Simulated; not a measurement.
According to r²SCAN (plane waves, PAW), Mg₂Si in the fluorite or antifluorite type structure (Fm-3m) relaxes to a = 6.338 Å. Si has 8 nearest neighbours from 2.74 Å (cubic); Mg has 4 nearest neighbours from 2.74 Å (tetrahedral). Against the elements it lies at -203 meV/atom, with no fitted shifts.

It is gapped at this level: 0.45 eV (indirect). The valence maximum lies at Γ and the conduction minimum at X (3 equivalent valleys). HSE06 on the same cell gives 0.56 eV. The electron mass is 0.19, 0.19, 0.56 mₑ (principal values).

The bulk modulus is 58.1 GPa. The relaxed-ion elastic constants in GPa are C11 = 128, C12 = 23.2, C44 = 50.2. The elastic constants imply a Debye temperature near 597 K. Perturbation theory gives ε∞ = 12.8. Letting the ions move raises it to ε0 = 19.7. Born charges are Si -3.60, Mg +1.80 e. The phonon dispersion is stable (no imaginary branch). Without the LO–TO term the highest mode at Γ lies at 284 cm⁻¹. Bader charges are Si -3.11, Mg +1.56 e.

Measured, for comparison: gap (eV) 0.77 [indirect, Γ–X; temperature not stated; as given in Byungki Ryu, Sungjin Park, Eun-Ae Choi et al., Journal of the Korean Physical Society (2019), arXiv:1905.06140] against 0.45; HSE06 0.56; B₀ (GPa) 55.0 [temperature not stated; sources disagree; as given in M. Råsander, M. A. Moram, The Journal of Chemical Physics (2015), arXiv:1505.02379] against 58.1; C11 (GPa) 121 [temperature not stated; as given in M. Råsander, M. A. Moram, The Journal of Chemical Physics (2015), arXiv:1505.02379] against 128. The calculation is for a static lattice.

Symmetry was held in the r²SCAN relaxation. The references are the lowest solids computed at this level, not always the standard phases.

Potentials: the later of the program's two PAW sets.
